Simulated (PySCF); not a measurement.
# A diatomic session: NH

What are the lowest state that PBE0 finds, the bond length, vibrational wavenumber and bond energy of NH, and how much do these hang on the method?

Method: H def2-TZVPPD, N def2-TZVPPD, no relativity; program: PySCF 2.14.0.

**1. Set-up**

A driver script around PySCF takes these settings:

| Item | Value |
| --- | --- |
| atoms | H, N |
| charge | 0 |
| basis | H def2-TZVPPD, N def2-TZVPPD |
| Hamiltonian | no relativity |
| basis functions | 54 |
| electrons treated | 8 |
| masses in u | 1.0078, 14.0031 |
| levels | PBE0, PBE, r²SCAN, B97-3, TPSSh, B2PLYP, PW91, PBEsol, CAM-B3LYP, HF, MP2, SCS-MP2, CCSD, CCSD(T) |
| grid | 80 radial by 434 angular points |
| occupations | held fixed by the projection of orbital angular momentum |
| dissociation limit | H + N, each in its ground configuration |
| starting distance in angstrom | 0.975 |
| values of 2S to try | 0, 2, 4 |

Launch:

```
> OMP_NUM_THREADS=1 python dia.py task.json out
```

Further steps of the session: First curve: PBE0; Other states along the same grid; PBE (GGA); r²SCAN; B97-3 (global hybrid GGA); TPSSh (hybrid meta-GGA); B2PLYP; PW91; PBEsol (GGA); CAM-B3LYP (range-separated hybrid); UHF; Adding correlation.

Q: Predict the outcome of this session. Wanted: for each run, Re; ωe; De; μ.

The runs gave:

Lowest PBE0 solution found, without spin–orbit coupling: ³Σ⁻ (triplet), unpaired electrons π ↑↑. State 2 has its PBE0 minimum 0.60 eV higher, as a spin-mixed determinant (⟨S²⟩ = 1.00), so this is no gap between pure states. The other levels ran on the lowest alone.

| level | Re (Å) | ωe (cm⁻¹) | De (eV) | μ (D) |
| --- | --- | --- | --- | --- |
| UHF | 1.020 | 3515 | 2.22 | -1.64 |
| UHF-MP2 | 1.031 | 3400 | 3.35 | n/a |
| UHF-SCS-MP2 | 1.031 | 3395 | 3.49 | n/a |
| UHF-CCSD | 1.037 | 3302 | 3.43 | n/a |
| UHF-CCSD(T) | 1.039 | 3273 | 3.47 | n/a |
| PBE | 1.050 | 3180 | 3.84 | -1.46 |
| PBEsol | 1.054 | 3163 | 3.91 | -1.48 |
| PW91 | 1.049 | 3187 | 3.85 | -1.46 |
| r²SCAN | 1.041 | 3259 | 3.65 | -1.51 |
| TPSSh | 1.040 | 3280 | 3.86 | -1.51 |
| PBE0 | 1.038 | 3318 | 3.69 | -1.52 |
| B97-3 | 1.038 | 3307 | 3.67 | -1.52 |
| CAM-B3LYP | 1.038 | 3310 | 3.78 | -1.55 |
| B2PLYP | 1.035 | 3321 | 3.67 | -1.57 |
| measured | 1.03621 | 3282.27 | n/a | n/a |

De is counted to H + N in their ground configurations. A positive dipole means H(−)N(+).

Measured values: Huber and Herzberg, Constants of Diatomic Molecules, 1979.

Differences from the measured constants:

| level | Re (mÅ) | ωe (%) |
| --- | --- | --- |
| UHF | -16 | +7.1 |
| UHF-MP2 | -6 | +3.6 |
| UHF-SCS-MP2 | -5 | +3.4 |
| UHF-CCSD | 0 | +0.6 |
| UHF-CCSD(T) | +3 | -0.3 |
| PBE | +14 | -3.1 |
| PBEsol | +17 | -3.6 |
| PW91 | +12 | -2.9 |
| r²SCAN | +4 | -0.7 |
| TPSSh | +4 | -0.1 |
| PBE0 | +2 | +1.1 |
| B97-3 | +2 | +0.8 |
| CAM-B3LYP | +2 | +0.8 |
| B2PLYP | -1 | +1.2 |

Judged by the measured constants: best bond length UHF-CCSD (0 mÅ), worst PBEsol (+17 mÅ); best wavenumber TPSSh (-0.1 %), worst UHF (+7.1 %). Hartree–Fock falls on the short and stiff side, its usual fault. PBE gives a bond that is too long and too soft, as GGAs tend to. Among the levels with a De in the table, it runs from 2.22 eV (UHF) to 3.91 eV (PBEsol).

Correlated steps freeze 1 core orbital. B2PLYP dipoles, levels and charges come from its SCF part alone.

**Sources of the measured values.**

Huber and Herzberg, Constants of Diatomic Molecules, 1979 reports, for the gas: bond length Re 1.03621 Å; harmonic wavenumber ωe 3282.27 cm⁻¹.
